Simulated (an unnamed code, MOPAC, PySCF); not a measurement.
**Ladder of methods for the equilibrium lattice constant a of rock-salt LiF**

Reference value: 3.972 Å (measured, static lattice: zero-point anharmonic expansion removed, our sources range from 3.964 to 3.974; as tabulated in Mejia-Rodriguez and Trickey (2018), arXiv:1807.09216).

| level (code) | value (Å) |
|---|---|
| PM3 semi-empirical Hartree-Fock (MOPAC) | 4.964 |
| PBE (unnamed code) | 4.068 |
| r²SCAN (unnamed code) | 3.990 |
| MP2 (PySCF) | 4.033 ± 0.02 |
| CCSD (PySCF) | (withheld) |

Q: Fill in the missing entries.

A: 
- CCSD (PySCF), value (Å): 4.006 ± 0.02

Errors against the reference: PM3 semi-empirical Hartree-Fock (MOPAC) +25 %, PBE +2.42 %, r²SCAN +0.45 %, MP2 +1.54 %, CCSD +0.86 %.

Of the ranked levels r²SCAN (+0.45 %) comes nearest by the printed values, but its lead over CCSD is within CCSD's bar of 0.02 Å, so the order of these two is open. Farthest off among them: PM3 semi-empirical Hartree-Fock (MOPAC) (+25 %). Within 2 %: r²SCAN, MP2, CCSD. All 5 levels lie above the reference.

A ± on a computed value is a rough bar: the spread of its extrapolation, a floor set from checks against published values, or a statistical error. PM3 semi-empirical Hartree-Fock (MOPAC): the cell moved over 20 % in volume from its start. PM3 semi-empirical Hartree-Fock (MOPAC): the method was fitted mainly to molecules. PM3 semi-empirical Hartree-Fock (MOPAC): the run uses a supercell at the zone centre in place of a k mesh. MP2 and CCSD leave the Li 1s shell uncorrelated. Cutoffs differ between the levels. The unnamed code's density-functional and Hartree–Fock values are scalar-relativistic unless marked +SOC, with PAW data made under PBE.

Differences are worked out from the printed values.

The unnamed code is a quantum-chemistry and plane-wave program.
